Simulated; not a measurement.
**Si₂N (doublet): correlated methods under varied settings**

Aim: run Si₂N (doublet) at one geometry under a spread of methods and options, and see what each costs and gives.

Method: the settings change from run to run; program: unnamed code, Gaussian basis.

40 further runs of the same task are left out: 6 for a known fault of the program, 15 that didn't finish, 19 set aside as unsound or not needed.

### Step 1. The system

The geometry is a PBE0/def2-TZVP stationary point (not a proven minimum) of the parent state, kept for this charge and spin.

3 atoms, charge 0, spin multiplicity 2.

Atoms are counted from 1 here; the program's logs count them from 0.

Bond lengths: Si1–N2 1.661 Å, N2–Si3 1.597 Å. Angles: Si1–N2–Si3 180.0°.

### Step 2. HF/cc-pVDZ

Input file in.yaml:

```yaml
crystal:
  periodic: [false, false, false]
  atoms:
    - {symbol: Si, position_ang: [0.000000, 0.000000, 1.639800]}
    - {symbol: N, position_ang: [0.000000, 0.000000, -0.021300]}
    - {symbol: Si, position_ang: [0.000000, 0.000000, -1.618500]}
basis:
  gaussian: {orbitals: cc-pVDZ, fitting: {mean_field: def2-universal-jkfit}}
magnetization: {spin_polarized: false, initial_magnetization: 1}
hamiltonian: {xc: hf}
output: {orbitals: {seedname: orbitals}}
```

Run with:

```bash
> dft run in.yaml --threads 1 --pin off --events-out ev --progress --plain --max-ram 2393MiB
```

What it wrote:

```text
Functional definition: HF
  name "HF"
  cite "Fock, Z. Phys. 61, 126 (1930) doi:10.1007/BF01340294"
  parent pbe
  exchange = exact_x
  correlation = 0
333 factors; integrals over basis functions are off by at most 1.8e-2 eV
mean field evaluation 1: about -17201.2792 eV, gradient 3.8e1 eV
mean field evaluation 2: about -17201.6590 eV, gradient 3.6e1 eV
mean field evaluation 4: about -17204.7194 eV, gradient 5.9e-1 eV
mean field evaluation 8: about -17204.7567 eV, gradient 8.8e-3 eV
mean field evaluation 16: about -17204.7519 eV, gradient 4.2e-1 eV
mean field evaluation 32: about -17204.6672 eV, gradient 6.4e-1 eV
mean field evaluation 64: about -17204.7550 eV, gradient 2.3e-1 eV
mean field -17204.75668367 eV, -632.2631463218 hartree, gradient 3.9e-5 eV, S^2 0.750000; 0 other end points of the search recorded, 0 dependent functions left out
reference -17204.75668367 eV, -632.2631463218 hartree; 18, 17 occupied and 32, 33 virtual orbitals, 333 factors
Total energy: -17204.75668367 eV, -632.2631463218 hartree
```

Run time: 0.45 s. Hardware: 1 thread of Intel Xeon 6975P-C, shared host.

### Step 3. MP2 on ROHF/STO-3G

Changes to in.yaml since step 2:

```diff
@@ -7,5 +7,4 @@
 basis:
-  gaussian: {orbitals: cc-pVDZ, fitting: {mean_field: def2-universal-jkfit}}
+  gaussian: {orbitals: STO-3G}
 magnetization: {spin_polarized: false, initial_magnetization: 1}
-hamiltonian: {xc: hf}
-output: {orbitals: {seedname: orbitals}}
+correlation: {method: mp2, electrons: valence}
```

Launched as before.

What it wrote:

```text
Functional definition: HF
  name "HF"
  cite "Fock, Z. Phys. 61, 126 (1930) doi:10.1007/BF01340294"
  parent pbe
  exchange = exact_x
  correlation = 0
256 factors; integrals over basis functions are off by at most 1.8e-5 eV
mean field evaluation 1: about -17000.5114 eV, gradient 2.6e1 eV
mean field evaluation 2: about -17000.5444 eV, gradient 2.6e1 eV
mean field evaluation 4: about -17002.8547 eV, gradient 1.6e0 eV
mean field evaluation 8: about -17002.9669 eV, gradient 2.1e-1 eV
mean field evaluation 16: about -17001.9389 eV, gradient 9.9e0 eV
mean field evaluation 32: about -17002.9668 eV, gradient 1.5e-5 eV
mean field -17002.96675457 eV, -624.8475032058 hartree, gradient 1.6e-6 eV, S^2 0.750000; 3 other end points of the search recorded, 0 dependent functions left out
mean field evaluation 64: about -17002.0913 eV, gradient 1.0e1 eV
11 core orbitals not correlated: weight in the atoms' cores, before any rotation towards them, 1.000 or more for the frozen orbitals, at most 0.000 for the correlated occupied ones
reference -17002.96675457 eV, -624.8475032058 hartree; 7, 6 occupied and 5, 6 virtual orbitals, 256 factors
second order -4.28815234 eV of doubles, -0.05857988 eV of singles
Total energy: -17007.31348680 eV, -625.0072426687 hartree
```

Run time: 0.3 s. Hardware: 1 thread of Intel Xeon 6975P-C, shared host.

### Step 4. HF/cc-pVDZ

Changes to in.yaml since step 3:

```diff
@@ -7,4 +7,6 @@
 basis:
-  gaussian: {orbitals: STO-3G}
+  gaussian: {orbitals: cc-pVDZ}
 magnetization: {spin_polarized: false, initial_magnetization: 1}
-correlation: {method: mp2, electrons: valence}
+hamiltonian: {xc: hf}
+accuracy: high
+output: {forces: true, orbitals: {seedname: orbitals}}
```

The command is unchanged.

What it wrote:

```text
Functional definition: HF
  name "HF"
  cite "Fock, Z. Phys. 61, 126 (1930) doi:10.1007/BF01340294"
  parent pbe
  exchange = exact_x
  correlation = 0
1004 factors; integrals over basis functions are off by at most 3.2e-9 eV
mean field evaluation 1: about -17201.2617 eV, gradient 3.8e1 eV
mean field evaluation 2: about -17201.2774 eV, gradient 3.8e1 eV
mean field evaluation 4: about -17204.6740 eV, gradient 2.6e0 eV
mean field evaluation 8: about -17204.7425 eV, gradient 3.7e-1 eV
mean field evaluation 16: about -17204.7578 eV, gradient 1.2e-6 eV
mean field evaluation 32: about -17203.0332 eV, gradient 4.0e0 eV
mean field evaluation 64: about -17204.7243 eV, gradient 5.9e-1 eV
mean field -17204.75782445 eV, -632.2631882448 hartree, gradient 4.4e-8 eV, S^2 0.750000; 0 other end points of the search recorded, 0 dependent functions left out
the calculation of the forces begins
reference -17204.75782445 eV, -632.2631882448 hartree; 18, 17 occupied and 32, 33 virtual orbitals, 1004 factors
Total energy: -17204.75782445 eV, -632.2631882448 hartree
Atom 0 at     0.000000     0.000000     1.639800 Å, force    -0.000000     0.000000     0.854383 eV/Å
Atom 1 at     0.000000     0.000000    -0.021300 Å, force    -0.000000     0.000000    -1.392894 eV/Å
Atom 2 at     0.000000     0.000000    -1.618500 Å, force     0.000000    -0.000000     0.538510 eV/Å
Dipole moment:    -0.000000     0.000000    -0.410077 e Å
```

Wall time 1.2 s (1 thread of Intel Xeon 6975P-C, shared host).

### Step 5. HF/cc-pVDZ

Changes to in.yaml since step 4:

```diff
@@ -8,5 +8,5 @@
   gaussian: {orbitals: cc-pVDZ}
-magnetization: {spin_polarized: false, initial_magnetization: 1}
+magnetization: {spin_polarized: true, initial_magnetization: 1}
 hamiltonian: {xc: hf}
 accuracy: high
-output: {forces: true, orbitals: {seedname: orbitals}}
+output: {orbitals: {seedname: orbitals}}
```

Same command.

What it wrote:

```text
Functional definition: HF
  name "HF"
  cite "Fock, Z. Phys. 61, 126 (1930) doi:10.1007/BF01340294"
  parent pbe
  exchange = exact_x
  correlation = 0
1004 factors; integrals over basis functions are off by at most 3.2e-9 eV
mean field evaluation 1: about -17201.2427 eV, gradient 2.7e1 eV
mean field evaluation 2: about -17201.2587 eV, gradient 2.7e1 eV
mean field evaluation 4: about -17204.8358 eV, gradient 2.5e0 eV
mean field evaluation 8: about -17205.0594 eV, gradient 2.1e-1 eV
mean field evaluation 16: about -17205.0639 eV, gradient 2.3e-8 eV
mean field evaluation 32: about -17199.4933 eV, gradient 6.3e0 eV
mean field evaluation 64: about -17204.9860 eV, gradient 1.3e0 eV
mean field -17205.06388110 eV, -632.2744356192 hartree, gradient 3.7e-8 eV, S^2 0.933396; 0 other end points of the search recorded, 0 dependent functions left out
reference -17205.06388110 eV, -632.2744356192 hartree; 18, 17 occupied and 32, 33 virtual orbitals, 1004 factors
Total energy: -17205.06388110 eV, -632.2744356192 hartree
```

Run time: 0.99 s. Hardware: 1 thread of Intel Xeon 6975P-C, shared host.

From the report: ⟨S²⟩ of the determinant 0.933 (pure doublet: 0.75).

### Step 6. CCSD(T)/cc-pVDZ

Changes to in.yaml since step 5:

```diff
@@ -9,4 +9,4 @@
 magnetization: {spin_polarized: true, initial_magnetization: 1}
-hamiltonian: {xc: hf}
-accuracy: high
-output: {orbitals: {seedname: orbitals}}
+hamiltonian: {xc: {name: r2SCAN}}
+correlation: {method: ccsd_t, electrons: outside_noble_gas}
+output: {forces: true}
```

The command is unchanged.

What it wrote:

```text
Functional definition: r2SCAN
  name "r2SCAN"
  cite "Furness, Kaplan, Ning, Perdew & Sun, J. Phys. Chem. Lett. 11, 8208 (2020) doi:10.1021/acs.jpclett.0c02405"
  cite "Furness, Kaplan, Ning, Perdew & Sun, J. Phys. Chem. Lett. 11, 9248 (2020) doi:10.1021/acs.jpclett.0c03077"
  parent r2scan
  parameter k0 = 0.174
  parameter k1 = 0.065
  parameter a1 = 4.9479
  exchange = r2scan_x(k0 = k0, k1 = k1, a1 = a1)
  correlation = r2scan_c
506 factors; integrals over basis functions are off by at most 6.9e-4 eV
mean field evaluation 1: about -17230.3942 eV, gradient 4.9e1 eV
mean field evaluation 2: about -17230.3947 eV, gradient 4.9e1 eV
mean field evaluation 4: about -17239.7857 eV, gradient 1.4e1 eV
mean field evaluation 8: about -17241.0974 eV, gradient 2.8e-1 eV
mean field evaluation 16: about -17241.0963 eV, gradient 5.8e-4 eV
mean field evaluation 32: about -17240.9336 eV, gradient 2.8e0 eV
mean field -17241.09633312 eV, -633.5986038075 hartree, gradient 8.2e-7 eV, S^2 0.772852; 1 other end points of the search recorded, 0 dependent functions left out
11 core orbitals not correlated: weight in the atoms' cores, before any rotation towards them, 1.000 or more for the frozen orbitals, at most 0.000 for the correlated occupied ones
reference -17204.49562584 eV, -632.2535526236 hartree; 7, 6 occupied and 32, 33 virtual orbitals, 506 factors
second order -8.81681650 eV of doubles, -0.27965633 eV of singles
cycle   1  -8.70381388 eV  change    3.9e-1 eV  update   1.2e-1
cycle   2  -9.12611258 eV  change   -4.2e-1 eV  update   5.0e-2
cycle   3  -9.25642596 eV  change   -1.3e-1 eV  update   1.9e-2
cycle   4  -9.25956794 eV  change   -3.1e-3 eV  update   6.6e-3
cycle   5  -9.26327946 eV  change   -3.7e-3 eV  update   3.3e-3
cycle   6  -9.26279524 eV  change    4.8e-4 eV  update   1.5e-3
cycle   7  -9.26288191 eV  change   -8.7e-5 eV  update   7.0e-4
cycle   8  -9.26306870 eV  change   -1.9e-4 eV  update   3.7e-4
cycle   9  -9.26297356 eV  change    9.5e-5 eV  update   1.9e-4
cycle  10  -9.26300420 eV  change   -3.1e-5 eV  update   7.7e-5
cycle  11  -9.26303679 eV  change   -3.3e-5 eV  update   3.6e-5
cycle  12  -9.26301903 eV  change    1.8e-5 eV  update   1.4e-5
cycle  13  -9.26303300 eV  change   -1.4e-5 eV  update   6.1e-6
cycle  14  -9.26303220 eV  change    8.0e-7 eV  update   2.4e-6
cycle  15  -9.26303038 eV  change    1.8e-6 eV  update   8.1e-7
perturbative correction -0.48645076 eV, -0.0178767359 hartree
the calculation of the forces begins
mean field evaluation 64: about -17241.0963 eV, gradient 8.2e-7 eV
Total energy: -17214.24510698 eV, -632.6118394473 hartree
Atom 0 at     0.000000     0.000000     1.639800 Å, force     0.000000    -0.000000     0.953873 eV/Å
Atom 1 at     0.000000     0.000000    -0.021300 Å, force     0.000000    -0.000000     1.527049 eV/Å
Atom 2 at     0.000000     0.000000    -1.618500 Å, force    -0.000000     0.000000    -2.480922 eV/Å
Dipole moment:    -0.000000    -0.000000    -0.057186 e Å
```

Run time: 7.5 s. Hardware: 1 thread of Intel Xeon 6975P-C, shared host.

From the report: ⟨S²⟩ of the determinant 0.773 (pure doublet: 0.75); correlation -9.7495 eV; T1 0.015; largest double amplitude 0.08. The orbitals are Kohn-Sham ones, so correlation energy and T1 don't compare with those on Hartree-Fock orbitals.

### Step 7. NEVPT2(3,5)/cc-pVDZ

Input file in.yaml:

```yaml
crystal:
  periodic: [false, false, false]
  atoms:
    - {symbol: Si, position_ang: [0.000000, 0.000000, 1.639800]}
    - {symbol: N, position_ang: [0.000000, 0.000000, -0.021300]}
    - {symbol: Si, position_ang: [0.000000, 0.000000, -1.618500]}
basis:
  gaussian: {orbitals: cc-pVDZ}
magnetization: {spin_polarized: false, initial_magnetization: 1}
correlation: {method: sc_nevpt2, electrons: outside_noble_gas, active_space: {window: {electrons: 3, orbitals: 5}}}
output: {forces: true}
```

Launched as before.

What it wrote:

```text
Functional definition: HF
  name "HF"
  cite "Fock, Z. Phys. 61, 126 (1930) doi:10.1007/BF01340294"
  parent pbe
  exchange = exact_x
  correlation = 0
506 factors; integrals over basis functions are off by at most 6.9e-4 eV
mean field evaluation 1: about -17201.2747 eV, gradient 3.8e1 eV
mean field evaluation 2: about -17201.2800 eV, gradient 3.8e1 eV
mean field evaluation 4: about -17204.6740 eV, gradient 2.6e0 eV
mean field evaluation 8: about -17204.7561 eV, gradient 2.3e-1 eV
mean field evaluation 16: about -17204.0541 eV, gradient 8.5e0 eV
mean field evaluation 32: about -17204.5396 eV, gradient 8.8e-1 eV
mean field -17204.75770369 eV, -632.2631838070 hartree, gradient 2.8e-6 eV, S^2 0.750000; 4 other end points of the search recorded, 0 dependent functions left out
reference -17204.75770369 eV, -632.2631838070 hartree; 18, 17 occupied and 32, 33 virtual orbitals, 506 factors
state -17205.61508474 eV, -632.2946919794 hartree
state -17205.61508474 eV, -632.2946919794 hartree; corrected -17213.06633605 eV, -632.5685204143 hartree
state -17205.58766194 eV, -632.2936842100 hartree
state -17205.58766194 eV, -632.2936842100 hartree; corrected -17213.24742199 eV, -632.5751752000 hartree
state -17205.58766194 eV, -632.2936842100 hartree; corrected -17213.24742199 eV, -632.5751752000 hartree
the calculation of the forces begins
WARN: the results are in doubt because another end's mean lies 0.027 eV lower, and its corrected mean 0.181 eV higher
Total energy: -17213.24742199 eV, -632.5751752000 hartree
Atom 0 at     0.000000     0.000000     1.639800 Å, force    -0.000000     0.000000     0.785059 eV/Å
Atom 1 at     0.000000     0.000000    -0.021300 Å, force     0.000000    -0.000000     1.383184 eV/Å
Atom 2 at     0.000000     0.000000    -1.618500 Å, force    -0.000000     0.000000    -2.168243 eV/Å
Dipole moment:    -0.000000     0.000000    -0.078839 e Å
In doubt: another end's mean lies 0.027 eV lower, and its corrected mean 0.181 eV higher
```

Wall time 4.7 s (1 thread of Intel Xeon 6975P-C, shared host).

From the report: 50 determinants; active occupations 1.92, 1.00, 0.07, 0.00, 0.00. Mind the lines of doubt at the end of the log.

(Continued in part 2 of 2.)
